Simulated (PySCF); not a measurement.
# PBE/def2-TZVPPD run of P2 (diphosphorus)

Aim: the vertical ionisation energy of P2 (diphosphorus) at PBE/def2-TZVPPD, from 2 runs. The job is set up through a Python script.

The calculation is run with PySCF 2.14.0.

1 further run of the same task is left out (set aside as unsound or not needed).

**What was measured.**

NIST CCCBDB quotes, for the gas: vertical ionisation energy 10.62 eV.

The results are compared with them further down.

## 1. The molecule

The species is P2 (2 atoms), meant as a singlet with charge 0. SMILES: `P#P`. The bond length is the measured one.

Bond lengths: P1–P2 1.893 Å.

## 2. A single-point energy at PBE/def2-TZVPPD

The input, run.py:

```python
# diphosphorus
from pyscf import gto, dft

molecule = gto.Mole()
molecule.atom = [
    ('P', (0.000000, 0.000000, 0.000000)),
    ('P', (0.000000, 0.000000, 1.893400)),
]
molecule.basis = 'def2-tzvppd'
molecule.verbose = 3
molecule.max_memory = 1860
molecule.charge = 0
molecule.build()

mf = dft.RKS(molecule)
mf.xc = 'pbe'
mf.conv_tol = 1e-10
mf.grids.level = 5
mf.kernel()
if not mf.converged:
    mf = mf.newton().run(mf.mo_coeff, mf.mo_occ)

e_final = mf.e_tot
print('E(%s) = %.9f' % ('PBE', e_final))
```

Command:

```
$ OMP_NUM_THREADS=1 python run.py
```

What it wrote:

```text
converged SCF energy = -682.400894489311
E(PBE) = -682.400894489
```

Run time: 6.3 s. Hardware: 1 thread of Intel Xeon Platinum 8259CL at 2.50GHz (Skylake/Cascade Lake), shared host; peak memory 0.45 GiB.

## 3. The doublet cation

The input, job.py:

```python
from pyscf import gto, dft

mol = gto.Mole()
mol.atom = '''
P        0.000000       0.000000       0.000000
P        0.000000       0.000000       1.893400
'''
mol.max_memory = 1860
mol.spin = 1
mol.verbose = 4
mol.charge = 1
mol.basis = 'def2-tzvppd'
mol.build()

myscf = dft.UKS(mol, xc='pbe')
myscf.conv_tol = 1e-10
myscf.grids.level = 5
myscf.kernel()
if not myscf.converged:
    myscf = myscf.newton().run(myscf.mo_coeff, myscf.mo_occ)

energy = myscf.e_tot
print(f'total energy: {energy:.8f} hartree')
```

Command:

```
$ OMP_NUM_THREADS=1 python job.py
```

What it wrote:

```text
PySCF version 2.14.0

[INPUT] num. atoms = 2
[INPUT] num. electrons = 29
[INPUT] charge = 1
[INPUT] spin (= nelec alpha-beta = 2S) = 1
[INPUT] symmetry False subgroup None
[INPUT] Mole.unit = angstrom
[INPUT] Symbol           X                Y                Z      unit          X                Y                Z       unit  Magmom
[INPUT]  1 P      0.000000000000   0.000000000000   0.000000000000 AA    0.000000000000   0.000000000000   0.000000000000 Bohr   0.0
[INPUT]  2 P      0.000000000000   0.000000000000   1.893400000000 AA    0.000000000000   0.000000000000   3.578007444251 Bohr   0.0

nuclear repulsion = 62.8841620666526
number of shells = 32
number of NR pGTOs = 138
number of NR cGTOs = 96
basis = def2-tzvppd
ecp = {}

******** <class 'pyscf.dft.uks.UKS'> ********
method = UKS
initial guess = minao
damping factor = 0
level_shift factor = 0
DIIS = <class 'pyscf.scf.diis.CDIIS'>
diis_start_cycle = 1
diis_space = 8
diis_damp = 0
SCF conv_tol = 1e-10
SCF conv_tol_grad = None
SCF max_cycles = 50
direct_scf = True
direct_scf_tol = 1e-13
number electrons alpha = 15  beta = 14
XC library pyscf.dft.libxc version 7.0.0
    S. Lehtola, C. Steigemann, M. J.T. Oliveira, and M. A.L. Marques.,  SoftwareX 7, 1–5 (2018)
XC functionals = pbe
    J. P. Perdew, K. Burke, and M. Ernzerhof.,  Phys. Rev. Lett. 77, 3865 (1996)
    J. P. Perdew, K. Burke, and M. Ernzerhof.,  Phys. Rev. Lett. 78, 1396 (1997)
    J. P. Perdew, K. Burke, and M. Ernzerhof.,  Phys. Rev. Lett. 77, 3865 (1996)
    J. P. Perdew, K. Burke, and M. Ernzerhof.,  Phys. Rev. Lett. 78, 1396 (1997)
radial grids:
    Treutler-Ahlrichs [JCP 102, 346 (1995); DOI:10.1063/1.469408] (M4) radial grids

becke partition: Becke, JCP 88, 2547 (1988); DOI:10.1063/1.454033
pruning grids: <function nwchem_prune>
grids dens level: 5
symmetrized grids: False
atomic radii adjust function: <function treutler_atomic_radii_adjust>
small_rho_cutoff = 0
Set gradient conv threshold to 1e-05
tot grids = 87176
init E= -682.500890244977
[... the frontier-level lines of each cycle are left out ...]


cycle= 1 E= -681.999411103104  delta_E= 0.501  |g|= 0.187  |ddm|= 0.974
cycle= 2 E= -682.012675902794  delta_E= -0.0133  |g|= 0.107  |ddm|= 0.354
cycle= 3 E= -682.014964330049  delta_E= -0.00229  |g|= 0.00755  |ddm|= 0.103
cycle= 4 E= -682.014986961243  delta_E= -2.26e-05  |g|= 0.00281  |ddm|= 0.00814
cycle= 5 E= -682.014989725202  delta_E= -2.76e-06  |g|= 0.00123  |ddm|= 0.00316
cycle= 6 E= -682.014990582509  delta_E= -8.57e-07  |g|= 0.000219  |ddm|= 0.00153
cycle= 7 E= -682.01499061412  delta_E= -3.16e-08  |g|= 1.59e-05  |ddm|= 0.000278
cycle= 8 E= -682.014990614337  delta_E= -2.17e-10  |g|= 2.95e-06  |ddm|= 3.16e-05
cycle= 9 E= -682.014990614344  delta_E= -7.96e-12  |g|= 3.28e-07  |ddm|= 5.73e-06
Extra cycle  E= -682.014990614345  delta_E= -4.55e-13  |g|= 2.9e-07  |ddm|= 1.23e-06
converged SCF energy = -682.014990614345  <S^2> = 0.75349584  2S+1 = 2.0034928
total energy: -682.01499061 hartree
```

Wall time 9.6 s (1 thread of Intel Xeon Platinum 8259CL at 2.50GHz (Skylake/Cascade Lake), shared host); peak memory 0.46 GiB.

## 4. What came out

At PBE/def2-TZVPPD:

```
                                          quantity          value
                          singlet P2: total energy  -682.40089 Eh
                         singlet P2: dipole moment         0.00 D
                           singlet P2: HOMO energy       -7.10 eV
                           singlet P2: LUMO energy       -3.40 eV
                         singlet P2: HOMO–LUMO gap        3.71 eV
                      doublet cation: total energy  -682.01499 Eh
doublet cation: HOMO energy (highest over α and β)      -14.20 eV
 doublet cation: LUMO energy (lowest over α and β)      -13.89 eV
                              doublet cation: ⟨S²⟩          0.753
vertical ionisation energy (to the doublet cation)      10.501 eV
```

Removing an electron at fixed nuclei costs 10.50 eV (242 kcal/mol). −ε(HOMO) before ionisation, 7.10 eV, is 3.40 eV below this ionisation energy. The measured vertical value is 10.62 eV (NIST CCCBDB): this level is 0.12 eV (1.1 %) too low.
